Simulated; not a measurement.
# AlSF (triplet): correlated methods under varied settings

Aim: run AlSF (triplet) at one geometry under a spread of methods and options, and see what each costs and gives.

Computed with an electronic-structure code, Gaussian basis. Level: the settings change from run to run.

23 further runs of the same task are left out: 6 for a known fault of the program, 9 that didn't finish, 8 set aside as unsound or not needed.

### Step 1. The geometry

The geometry is a PBE0/def2-TZVP stationary point (not a proven minimum) of the parent state, kept for this charge and spin.

3 atoms, charge 0, spin multiplicity 3.

Atoms are counted from 1 here; the program's logs count them from 0.

Bond lengths: F1–Al2 1.631 Å, Al2–S3 1.996 Å. Angles: F1–Al2–S3 180.0°.

### Step 2. NEVPT2(4,10)/6-31G

in.yaml reads:

```yaml
crystal:
  periodic: [false, false, false]
  atoms:
    - {symbol: F, position_ang: [0.000000, 0.000000, -1.752567]}
    - {symbol: Al, position_ang: [0.000000, 0.000000, -0.121767]}
    - {symbol: S, position_ang: [0.000000, 0.000000, 1.874333]}
basis:
  gaussian: {orbitals: 6-31G}
magnetization: {spin_polarized: false, initial_magnetization: 2}
correlation: {method: sc_nevpt2, electrons: outside_noble_gas, active_space: {window: {electrons: 4, orbitals: 10}}}
output: {forces: true}
```

On the command line:

```sh
$ dft run in.yaml --threads 1 --pin off --events-out ev --progress --plain --max-ram 2393MiB
```

Output:

```text
Functional definition: HF
  name "HF"
  cite "Fock, Z. Phys. 61, 126 (1930) doi:10.1007/BF01340294"
  parent pbe
  exchange = exact_x
  correlation = 0
358 factors; integrals over basis functions are off by at most 1.2e-4 eV
mean field evaluation 1: about -20101.2377 eV, gradient 2.9e1 eV
mean field evaluation 2: about -20101.3370 eV, gradient 2.9e1 eV
mean field evaluation 4: about -20103.0558 eV, gradient 8.0e-1 eV
mean field evaluation 8: about -20103.0780 eV, gradient 2.4e-1 eV
mean field evaluation 16: about -20103.0099 eV, gradient 2.9e0 eV
mean field evaluation 32: about -20103.0688 eV, gradient 5.4e-1 eV
mean field -20103.07883915 eV, -738.7745209826 hartree, gradient 2.6e-6 eV, S^2 2.000000; 6 other end points of the search recorded, 0 dependent functions left out
reference -20103.07883915 eV, -738.7745209826 hartree; 20, 18 occupied and 15, 17 virtual orbitals, 358 factors
state -20103.65981628 eV, -738.7958714982 hartree
state -20103.65981628 eV, -738.7958714982 hartree; corrected -20108.14185870 eV, -738.9605835190 hartree
state -20103.56758725 eV, -738.7924821440 hartree
state -20103.56758725 eV, -738.7924821440 hartree; corrected -20108.08366507 eV, -738.9584449428 hartree
state -20103.65981628 eV, -738.7958714982 hartree; corrected -20108.14185870 eV, -738.9605835190 hartree
the orbitals are reached from a further start. From the first start the search ends at -20103.56758523 eV, -738.7924820696 hartree
the calculation of the forces begins
Total energy: -20108.14185870 eV, -738.9605835190 hartree
Atom 0 at     0.000000     0.000000    -1.752567 Å, force     0.000000     0.000000    -2.854258 eV/Å
Atom 1 at     0.000000     0.000000    -0.121767 Å, force    -0.000000    -0.000000    -4.274174 eV/Å
Atom 2 at     0.000000     0.000000     1.874333 Å, force     0.000000     0.000000     7.128432 eV/Å
Dipole moment:     0.000000     0.000000     0.262540 e Å
```

Run time: 20 s. Hardware: 1 thread of Arm Neoverse V1, shared host.

From the report: 1,008 determinants; active occupations 1.97, 1.00, 0.99, 0.02, 0.01, 0.01, 0.00, 0.00, 0.00, 0.00.

### Step 3. CCSDT/6-31G

in.yaml reads:

```yaml
crystal:
  periodic: [false, false, false]
  atoms:
    - {symbol: F, position_ang: [0.000000, 0.000000, -1.752567]}
    - {symbol: Al, position_ang: [0.000000, 0.000000, -0.121767]}
    - {symbol: S, position_ang: [0.000000, 0.000000, 1.874333]}
basis:
  gaussian: {orbitals: 6-31G}
magnetization: {spin_polarized: true, initial_magnetization: 2}
hamiltonian: {xc: {name: r2SCAN}}
correlation: {method: ccsdt, electrons: outside_noble_gas}
accuracy: high
```

Launched as before.

Output, shortened:

```text
Functional definition: r2SCAN
  name "r2SCAN"
  cite "Furness, Kaplan, Ning, Perdew & Sun, J. Phys. Chem. Lett. 11, 8208 (2020) doi:10.1021/acs.jpclett.0c02405"
  cite "Furness, Kaplan, Ning, Perdew & Sun, J. Phys. Chem. Lett. 11, 9248 (2020) doi:10.1021/acs.jpclett.0c03077"
  parent r2scan
[...]
685 factors; integrals over basis functions are off by at most 3.5e-9 eV
[...]
mean field -20143.03366128 eV, -740.2428336134 hartree, gradient 2.1e-8 eV, S^2 2.004532; 4 other end points of the search recorded, 0 dependent functions left out
11 core orbitals not correlated: weight in the atoms' cores, before any rotation towards them, 1.000 or more for the frozen orbitals, at most 0.000 for the correlated occupied ones
reference -20102.60875508 eV, -738.7572457116 hartree; 9, 7 occupied and 15, 17 virtual orbitals, 685 factors
second order -5.53982055 eV of doubles, -0.37936562 eV of singles
cycle   1  -5.28408949 eV  change    6.1e-1 eV  update   1.4e-1
[...]
cycle  33  -5.87009392 eV  change  -6.8e-10 eV  update  9.7e-10
Total energy: -20108.47884900 eV, -738.9729676844 hartree
```

Run time: 22 s. Hardware: 1 thread of Arm Neoverse V1, shared host; peak memory 0.25 GiB.

From the report: ⟨S²⟩ of the determinant 2.005 (pure triplet: 2.00); correlation -5.8701 eV; T1 0.018; largest double amplitude 0.06. The orbitals are Kohn-Sham ones, so correlation energy and T1 don't compare with those on Hartree-Fock orbitals.

### Step 4. CCSD on ROHF/cc-pVDZ

in.yaml reads:

```yaml
crystal:
  periodic: [false, false, false]
  atoms:
    - {symbol: F, position_ang: [0.000000, 0.000000, -1.752567]}
    - {symbol: Al, position_ang: [0.000000, 0.000000, -0.121767]}
    - {symbol: S, position_ang: [0.000000, 0.000000, 1.874333]}
basis:
  gaussian: {orbitals: cc-pVDZ, point_charges: [{charge: 0.50, position_ang: [4.708, -0.735, 0.372]}]}
magnetization: {spin_polarized: false, initial_magnetization: 2}
correlation: {method: ccsd, electrons: outside_noble_gas}
scf: {lower_state_search: light}
```

Same command.

Output, shortened:

```text
Functional definition: HF
  name "HF"
  cite "Fock, Z. Phys. 61, 126 (1930) doi:10.1007/BF01340294"
  parent pbe
[...]
501 factors; integrals over basis functions are off by at most 6.7e-4 eV
[...]
mean field -20106.01660981 eV, -738.8824820628 hartree, gradient 3.0e-6 eV, S^2 2.000000; 14 other end points of the search recorded, 0 dependent functions left out
[...]
determinant -20106.01660981 eV, -738.8824820628 hartree, with singles and doubles -20115.95366609 eV, -739.2476621456 hartree
determinant -20105.98901066 eV, -738.8814678127 hartree, with singles and doubles -20115.90943536 eV, -739.2460366964 hartree
determinant -20104.49098765 eV, -738.8264164829 hartree, with singles and doubles -20114.35933682 eV, -739.1890716257 hartree
determinant -20104.42443069 eV, -738.8239705595 hartree, with singles and doubles -20114.30774211 eV, -739.1871755551 hartree
determinant -20104.00432556 eV, -738.8085319808 hartree, with singles and doubles -20113.87526536 eV, -739.1712823276 hartree
determinant -20103.95702633 eV, -738.8067937661 hartree, with singles and doubles -20114.04970190 eV, -739.1776927523 hartree
determinant -20106.01660981 eV, -738.8824820628 hartree, with singles and doubles -20115.95579993 eV, -739.2477405629 hartree
determinant -20105.98901066 eV, -738.8814678127 hartree, with singles and doubles -20115.91534337 eV, -739.2462538118 hartree
11 core orbitals not correlated: weight in the atoms' cores, before any rotation towards them, 1.000 or more for the frozen orbitals, at most 0.000 for the correlated occupied ones
reference -20106.01660981 eV, -738.8824820628 hartree; 9, 7 occupied and 30, 32 virtual orbitals, 501 factors
second order -9.29983514 eV of doubles, -0.08038483 eV of singles
cycle   1  -9.93919594 eV  change   -5.8e-6 eV  update   2.7e-6
Total energy: -20115.95580574 eV, -739.2477407764 hartree
```

Wall time 9 s (1 thread of Arm Neoverse V1, shared host).

From the report: correlation -9.9392 eV; T1 0.022; largest double amplitude 0.05.

### Step 5. CASSCF(8,5)/cc-pVDZ

in.yaml reads:

```yaml
crystal:
  periodic: [false, false, false]
  atoms:
    - {symbol: F, position_ang: [0.000000, 0.000000, -1.752567]}
    - {symbol: Al, position_ang: [0.000000, 0.000000, -0.121767]}
    - {symbol: S, position_ang: [0.000000, 0.000000, 1.874333]}
basis:
  gaussian: {orbitals: cc-pVDZ, point_charges: [{charge: -0.50, position_ang: [2.762, 0.299, 0.729]}]}
magnetization: {spin_polarized: false, initial_magnetization: 2}
correlation: {active_space: {window: {electrons: 8, orbitals: 5}, states: [{multiplicity: 3, weights: [1, 1]}]}}
scf: {lower_state_search: full}
output: {forces: true}
```

The command is unchanged.

Output, shortened:

```text
Functional definition: HF
  name "HF"
  cite "Fock, Z. Phys. 61, 126 (1930) doi:10.1007/BF01340294"
  parent pbe
[...]
899 factors; integrals over basis functions are off by at most 1.4e-7 eV
[...]
mean field -20106.66019531 eV, -738.9061333939 hartree, gradient 2.5e-6 eV, S^2 2.000000; 12 other end points of the search recorded, 0 dependent functions left out
reference -20106.66019531 eV, -738.9061333939 hartree; 20, 18 occupied and 30, 32 virtual orbitals, 899 factors
state -20106.64545055 eV, -738.9055915338 hartree
state -20106.37919762 eV, -738.8958069192 hartree
[...]
Total energy: -20106.51232408 eV, -738.9006992265 hartree
Atom 0 at     0.000000     0.000000    -1.752567 Å, force     0.872551     0.094458    -2.209777 eV/Å
Atom 1 at     0.000000     0.000000    -0.121767 Å, force    -1.009998    -0.109337    -3.057984 eV/Å
Atom 2 at     0.000000     0.000000     1.874333 Å, force     0.606851     0.065695     5.488968 eV/Å
Dipole moment:     0.526544     0.057001     0.346887 e Å
```

Run time: 7.5 s. Hardware: 1 thread of Arm Neoverse V1, shared host.

From the report: 25 determinants; active occupations (of the averaged states) 2.00, 2.00, 1.50, 1.50, 1.00.

### Step 6. CCSDT(Q)/B on UHF/6-31G

in.yaml reads:

```yaml
crystal:
  periodic: [false, false, false]
  atoms:
    - {symbol: F, position_ang: [0.000000, 0.000000, -1.752567]}
    - {symbol: Al, position_ang: [0.000000, 0.000000, -0.121767]}
    - {symbol: S, position_ang: [0.000000, 0.000000, 1.874333]}
basis:
  gaussian: {orbitals: 6-31G}
magnetization: {spin_polarized: true, initial_magnetization: 2}
hamiltonian: {pseudopotentials: {relativity: none}}
correlation: {method: ccsdt_q_b, electrons: outside_noble_gas}
scf: {lower_state_search: off}
output: {forces: true}
```

Same command.

Output, shortened:

```text
Functional definition: HF
  name "HF"
  cite "Fock, Z. Phys. 61, 126 (1930) doi:10.1007/BF01340294"
  parent pbe
[...]
653 factors; integrals over basis functions are off by at most 5.8e-8 eV
[...]
mean field -20103.13184679 eV, -738.7764689772 hartree, gradient 5.4e-6 eV, S^2 2.005710; 0 other end points of the search recorded, 0 dependent functions left out
11 core orbitals not correlated: weight in the atoms' cores, before any rotation towards them, 1.000 or more for the frozen orbitals, at most 0.000 for the correlated occupied ones
reference -20103.13184679 eV, -738.7764689772 hartree; 9, 7 occupied and 15, 17 virtual orbitals, 653 factors
second order -5.02976099 eV of doubles, -0.00000000 eV of singles
cycle   1  -5.00787179 eV  change    2.2e-2 eV  update   1.0e-1
[...]
cycle  22  -5.42615525 eV  change    2.8e-7 eV  update   4.5e-7
perturbative correction -0.00931671 eV, -0.0003423829 hartree
[...]
Total energy: -20108.56731875 eV, -738.9762188877 hartree
Atom 0 at     0.000000     0.000000    -1.752567 Å, force     0.000000    -0.000000    -2.994071 eV/Å
Atom 1 at     0.000000     0.000000    -0.121767 Å, force     0.000000     0.000000    -4.140665 eV/Å
Atom 2 at     0.000000     0.000000     1.874333 Å, force    -0.000000    -0.000000     7.134736 eV/Å
Dipole moment:     0.000000    -0.000000     0.238840 e Å
Checks for a lower state left out: starts, cluster_reference, orbital_swaps, neighbouring_geometries, increment
```

Wall time 1.8 min (1 thread of Arm Neoverse V1, shared host); peak memory 1.2 GiB.

From the report: ⟨S²⟩ of the determinant 2.006 (pure triplet: 2.00); correlation -5.4355 eV; T1 0.019; largest double amplitude 0.06.

### Step 7. The runs in one table

| level | correlated | functions | energy (eV) | time |
| --- | --- | --- | --- | --- |
| NEVPT2(4,10)/6-31G | outside noble gas | 35 | -20108.1419 | 20 s |
| CCSDT/6-31G (on r2SCAN orbitals) | outside noble gas | 35 | -20108.4788 | 22 s |
| CCSD on ROHF/cc-pVDZ (beside a point charge) | outside noble gas | 50 | -20115.9558 | 9 s |
| CASSCF(8,5)/cc-pVDZ (mean of several states, beside a point charge) |  | 50 | -20106.5123 | 7.5 s |
| CCSDT(Q)/B on UHF/6-31G | outside noble gas | 35 | -20108.5673 | 1.8 min |

### Step 8. Outcome

| quantity | value |
| --- | --- |
| runs | 5 |
| quickest | CASSCF(8,5)/cc-pVDZ (mean of several states, beside a point charge), 7.5 s |
| slowest | CCSDT(Q)/B on UHF/6-31G, 1.8 min |

**Reading.** Total energies in different bases, with other cores or another treatment of relativity can't be set against each other. CCSDT(Q)/B on UHF/6-31G took 15 times as long as CASSCF(8,5)/cc-pVDZ (mean of several states, beside a point charge); the jobs differ in more than the method.
